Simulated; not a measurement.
We consider chalcopyrite AgGaSe2, described by revPBE (plane waves, PAW).

Numerical settings: plane-wave cutoff 520 eV, 8×8×8 k mesh, Fermi–Dirac smearing 0.01 eV, no spin polarisation, scalar-relativistic PAW data made under PBE.

Cell (relaxed at this level):

Space group I-42d (No. 122); a = b = 6.1171 Å, c = 11.3473 Å, α = β = γ = 90.00°

```csv
atom,site,symmetry,x,y,z
Ga,4b,-4..,0.0000,0.0000,0.5000
Ag,4a,-4..,0.0000,0.0000,0.0000
Se,8d,.2.,0.2809,0.2500,0.1250
```
(The calculation used a cell of 8 atoms; values per cell refer to that cell.)

### Question
Give the computed bulk modulus, band gap and pressure derivative B′ of the bulk modulus.

### Answer

- bulk modulus: 44.6 GPa
- band gap: 0.26 eV
- pressure derivative B′ of the bulk modulus: 5.0

Measured, for comparison: band gap 1.83 eV (temperature not stated, not corrected to a static lattice, direct or pseudo-direct at Γ; as tabulated in Ghosh et al. (2024), arXiv:2401.16805).

Note: the bulk modulus comes from volumes at which shape and atoms were relaxed.

Spin–orbit coupling is not included.

Static lattice: no zero-point or thermal effects.
